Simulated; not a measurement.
# C2H2O2S: single points with varied inputs, part 2 of 2

Gaussian basis; the settings change from run to run. The steps go on from the part before.

## Step 7: PBE0-DH/aug-pcseg-2

Set apart from the defaults: atoms shaken by 0.08 Å, high accuracy.

The input, in.yaml:

```yaml
crystal:
  periodic: [false, false, false]
  atoms:
    - {symbol: O, position_ang: [-0.442616, 2.011806, 0.031802]}
    - {symbol: C, position_ang: [-0.324300, 0.792551, 0.525971]}
    - {symbol: S, position_ang: [0.529557, 0.022662, 1.664838]}
    - {symbol: C, position_ang: [-0.222343, -0.434356, -0.032720]}
    - {symbol: O, position_ang: [0.710680, -0.917518, -1.001107]}
    - {symbol: H, position_ang: [-0.984915, -1.217596, 0.159533]}
    - {symbol: H, position_ang: [1.129704, -0.213050, -1.340902]}
basis:
  gaussian: {orbitals: aug-pcseg-2}
hamiltonian: {xc: {name: PBE0-DH}}
accuracy: high
output: {forces: true}
```

Launch:

```sh
$ dft run in.yaml --threads 2 --pin off --events-out ev --progress --plain --max-ram 4352MiB
```

Output (excerpt; [...] marks lines left out):

```text
Functional definition: PBE0-DH
  name "PBE0-DH"
  cite "Brémond & Adamo, J. Chem. Phys. 135, 024106 (2011) doi:10.1063/1.3604569"
  cite "Perdew, Burke & Ernzerhof, Phys. Rev. Lett. 77, 3865 (1996) doi:10.1103/PhysRevLett.77.3865"
[...]
4278 factors; integrals over basis functions are off by at most 3.7e-9 eV
[...]
mean field -17020.85240407 eV, -625.5047887015 hartree, gradient 3.6e-8 eV, S^2 0.000000; 0 other end points of the search recorded, 0 dependent functions left out
9 core orbitals not correlated: weight in the atoms' cores, before any rotation towards them, 1.000 or more for the frozen orbitals, at most 0.000 for the correlated occupied ones
reference -17020.85240760 eV, -625.5047888313 hartree; 14, 14 occupied and 257, 257 virtual orbitals, 4278 factors
second order -32.87603610 eV of doubles, -0.00000000 eV of singles
[...]
Total energy: -17024.96191212 eV, -625.6558103366 hartree
Atom 0 at    -0.442616     2.011806     0.031802 Å, force    -0.045498    -5.714663     2.770908 eV/Å
Atom 1 at    -0.324300     0.792551     0.525971 Å, force    -0.490050    11.331378    -4.084737 eV/Å
Atom 2 at     0.529557     0.022662     1.664838 Å, force     0.749151    -1.206089     2.116305 eV/Å
Atom 3 at    -0.222343    -0.434356    -0.032720 Å, force     1.169563    -6.913631    -1.674442 eV/Å
Atom 4 at     0.710680    -0.917518    -1.001107 Å, force    -4.385217    -2.140822     3.282095 eV/Å
Atom 5 at    -0.984915    -1.217596     0.159533 Å, force     0.580540     0.779362    -0.465522 eV/Å
Atom 6 at     1.129704    -0.213050    -1.340902 Å, force     2.421511     3.864465    -1.944606 eV/Å
Dipole moment:     0.101613    -0.526203     0.078194 e Å
```

Run time: 2.6 min. Hardware: 2 threads of Arm Neoverse V1, shared host; peak memory 2.3 GiB.

Largest force 12.055 eV/Å, dipole 2.60 D.

## Step 8: CAM-B3LYP/6-31G*

Set apart from the defaults: multiplicity 3, coordinates scaled by 1.05, D3(BJ) dispersion.

The input, in.yaml:

```yaml
crystal:
  periodic: [false, false, false]
  atoms:
    - {symbol: O, position_ang: [-0.625095, 2.080153, 0.084498]}
    - {symbol: C, position_ang: [-0.291959, 0.927353, 0.425426]}
    - {symbol: S, position_ang: [0.618894, 0.005500, 1.716925]}
    - {symbol: C, position_ang: [-0.244238, -0.545028, 0.001859]}
    - {symbol: O, position_ang: [0.540417, -1.015330, -1.091064]}
    - {symbol: H, position_ang: [-1.152168, -1.210369, 0.174471]}
    - {symbol: H, position_ang: [1.218517, -0.313573, -1.360101]}
basis:
  gaussian: {orbitals: "6-31G*"}
magnetization: {spin_polarized: true, initial_magnetization: 2}
hamiltonian: {xc: {name: CAM-B3LYP}, dispersion: d3bj}
```

Same command.

Output (excerpt; [...] marks lines left out):

```text
Functional definition: CAM-B3LYP
  name "CAM-B3LYP"
  cite "Yanai, Tew & Handy, Chem. Phys. Lett. 393, 51 (2004) doi:10.1016/j.cplett.2004.06.011"
  cite "Iikura, Tsuneda, Yanai & Hirao, J. Chem. Phys. 115, 3540 (2001) doi:10.1063/1.1383587"
  cite "Becke, Phys. Rev. A 38, 3098 (1988) doi:10.1103/PhysRevA.38.3098"
  cite "Lee, Yang & Parr, Phys. Rev. B 37, 785 (1988) doi:10.1103/PhysRevB.37.785"
  cite "Vosko, Wilk & Nusair, Can. J. Phys. 58, 1200 (1980) doi:10.1139/p80-159"
[...]
  # Exact exchange under (alpha + beta erf(omega r))/r, Becke's under what is left of 1/r.
[...]
774 factors; integrals over basis functions are off by at most 1.0e-3 eV
225 factors; integrals over basis functions are off by at most 9.6e-6 eV
[...]
mean field -17027.67649001 eV, -625.7555692343 hartree, gradient 2.8e-5 eV, S^2 2.014697; 4 other end points of the search recorded, 0 dependent functions left out
reference -17027.67657878 eV, -625.7555724966 hartree; 24, 22 occupied and 59, 61 virtual orbitals, 774 factors
Total energy: -17027.79017757 eV, -625.7597471751 hartree
```

It took 6.5 s on 2 threads of Arm Neoverse V1, shared host.

⟨S²⟩ 2.015.

## Step 9: r2SCAN0/x2c-TZVPPall

Options: unrestricted orbitals, high accuracy.

The input, in.yaml:

```yaml
crystal:
  periodic: [false, false, false]
  atoms:
    - {symbol: O, position_ang: [-0.595329, 1.981098, 0.080474]}
    - {symbol: C, position_ang: [-0.278056, 0.883194, 0.405168]}
    - {symbol: S, position_ang: [0.589422, 0.005238, 1.635167]}
    - {symbol: C, position_ang: [-0.232608, -0.519074, 0.001771]}
    - {symbol: O, position_ang: [0.514683, -0.966981, -1.039108]}
    - {symbol: H, position_ang: [-1.097303, -1.152733, 0.166163]}
    - {symbol: H, position_ang: [1.160492, -0.298641, -1.295334]}
basis:
  gaussian: {orbitals: x2c-TZVPPall}
magnetization: {spin_polarized: true, initial_magnetization: 0}
hamiltonian: {xc: {name: r2SCAN0}}
accuracy: high
output: {forces: true}
```

Launched as before.

Output (excerpt; [...] marks lines left out):

```text
Functional definition: r2SCAN0
  name "r2SCAN0"
  cite "Bursch, Neugebauer, Ehlert & Grimme, J. Chem. Phys. 156, 134105 (2022) doi:10.1063/5.0086040"
  cite "Furness, Kaplan, Ning, Perdew & Sun, J. Phys. Chem. Lett. 11, 8208 (2020) doi:10.1021/acs.jpclett.0c02405"
  cite "Furness, Kaplan, Ning, Perdew & Sun, J. Phys. Chem. Lett. 11, 9248 (2020) doi:10.1021/acs.jpclett.0c03077"
  parent r2scan
[...]
3306 factors; integrals over basis functions are off by at most 6.7e-9 eV
[...]
mean field -17065.89125729 eV, -627.1599360290 hartree, gradient 8.3e-9 eV, S^2 0.000000; 0 other end points of the search recorded, 0 dependent functions left out
[...]
reference -17065.89125870 eV, -627.1599360807 hartree; 23, 23 occupied and 171, 171 virtual orbitals, 3306 factors
Total energy: -17065.89125870 eV, -627.1599360807 hartree
Relativity: scalar
Atom 0 at    -0.595329     1.981098     0.080474 Å, force     0.135784    -0.449382     0.134643 eV/Å
Atom 1 at    -0.278056     0.883194     0.405168 Å, force    -0.047965     0.190773    -0.094118 eV/Å
Atom 2 at     0.589422     0.005238     1.635167 Å, force    -0.078661     0.059392    -0.146445 eV/Å
Atom 3 at    -0.232608    -0.519074     0.001771 Å, force    -0.110334     0.014874    -0.002974 eV/Å
Atom 4 at     0.514683    -0.966981    -1.039108 Å, force     0.170537     0.309479     0.035171 eV/Å
Atom 5 at    -1.097303    -1.152733     0.166163 Å, force     0.167262     0.116772    -0.024680 eV/Å
Atom 6 at     1.160492    -0.298641    -1.295334 Å, force    -0.236623    -0.241907     0.098404 eV/Å
Dipole moment:     0.116335    -0.335108    -0.082337 e Å
```

Wall time 43 s (2 threads of Arm Neoverse V1, shared host); peak memory 1.3 GiB.

Largest force 0.488 eV/Å, dipole 1.75 D, ⟨S²⟩ 0.000.

## Step 10: B97/def2-SVPD

Set apart from the defaults: atoms shaken by 0.15 Å.

The input, in.yaml:

```yaml
crystal:
  periodic: [false, false, false]
  atoms:
    - {symbol: O, position_ang: [-0.631028, 2.159140, -0.109653]}
    - {symbol: C, position_ang: [-0.231871, 0.709817, 0.248565]}
    - {symbol: S, position_ang: [1.098984, -0.047666, 1.770317]}
    - {symbol: C, position_ang: [-0.503679, -0.545289, -0.024105]}
    - {symbol: O, position_ang: [0.471408, -0.622729, -0.934794]}
    - {symbol: H, position_ang: [-0.918581, -1.123445, 0.387212]}
    - {symbol: H, position_ang: [1.236537, -0.300939, -1.072622]}
basis:
  gaussian: {orbitals: def2-SVPD}
hamiltonian: {xc: {name: B97}}
output: {forces: true}
```

The command is unchanged.

Output (excerpt; [...] marks lines left out):

```text
Functional definition: B97
  name "B97"
  cite "Becke, J. Chem. Phys. 107, 8554 (1997) doi:10.1063/1.475007"
[...]
      + integral(e_c_pw_opposite_spin*poly(b97_u_opposite, cos0, cos1, cos2))
1111 factors; their error is unknown
[...]
mean field -17014.39978837 eV, -625.2676594481 hartree, gradient 1.0e-5 eV, S^2 0.000000; 0 other end points of the search recorded, 0 dependent functions left out
[...]
reference -17014.39982209 eV, -625.2676606875 hartree; 23, 23 occupied and 106, 106 virtual orbitals, 1111 factors
Total energy: -17014.39982209 eV, -625.2676606875 hartree
Atom 0 at    -0.631028     2.159140    -0.109653 Å, force     2.661134    -9.659481     2.153299 eV/Å
Atom 1 at    -0.231871     0.709817     0.248565 Å, force    -1.529172    15.164721     3.022675 eV/Å
Atom 2 at     1.098984    -0.047666     1.770317 Å, force    -2.700114     1.026659    -2.518201 eV/Å
Atom 3 at    -0.503679    -0.545289    -0.024105 Å, force    14.235171    13.564078    -9.667001 eV/Å
Atom 4 at     0.471408    -0.622729    -0.934794 Å, force   -10.198954    -8.195860    -2.089441 eV/Å
Atom 5 at    -0.918581    -1.123445     0.387212 Å, force   -11.478567   -16.363330     9.595056 eV/Å
Atom 6 at     1.236537    -0.300939    -1.072622 Å, force     9.010503     4.463214    -0.496388 eV/Å
Dipole moment:     0.046046    -0.818975    -0.304330 e Å
```

It took 6 s on 2 threads of Arm Neoverse V1, shared host.

Largest force 22.172 eV/Å, dipole 4.20 D.

## Step 11: All runs side by side

```csv
level,charge,multiplicity,geometry,functions,energy (eV),time
r2SCANh/pcseg-2,0,1,shaken,182,-17030.928,6.5 s
PBE0-DH/def2-SVPD,0,1,relaxed,129,-17015.376,7 s
PBEsol/aug-pcseg-2,0,1,shaken,280,-16965.791,4.8 s
BLYP/def2-TZVPP,1,2,shaken,194,-17023.951,12 s
HSE06/cc-pVTZ,0,1,"shaken, point charge",182,-17026.740,5.5 s
PBE0-DH/aug-pcseg-2,0,1,shaken,280,-17024.962,2.6 min
CAM-B3LYP/6-31G*,0,3,scaled,83,-17027.790,6.5 s
r2SCAN0/x2c-TZVPPall,0,1,relaxed,194,-17065.891,43 s
B97/def2-SVPD,0,1,shaken,129,-17014.400,6 s
```

## Step 12: Outcome

This closing draws on all 2 parts.

| quantity | value |
| --- | --- |
| runs | 9 |
| quickest | PBEsol/aug-pcseg-2, 4.8 s |
| slowest | PBE0-DH/aug-pcseg-2, 2.6 min |
| spread of total energies, same state and geometry | 50.5 eV |

What this shows: Run time spans a factor of 32, from PBEsol/aug-pcseg-2 to PBE0-DH/aug-pcseg-2. The jobs differ in tasks and options as well as level. Total energies at one charge and spin differ by 51 eV between levels, so only differences within one level mean anything. Some of these runs are scalar-relativistic and others not, which shifts the totals of all-electron atoms past neon by eV; core potentials, where a basis has them, take the core out of the total altogether. At the PBE0-D4/def2-TZVP geometry and in the same state, runs without warnings or point charges leave forces up to 0.49 eV/Å (r2SCAN0/x2c-TZVPPall), against 166.2 eV/Å where the atoms were moved.
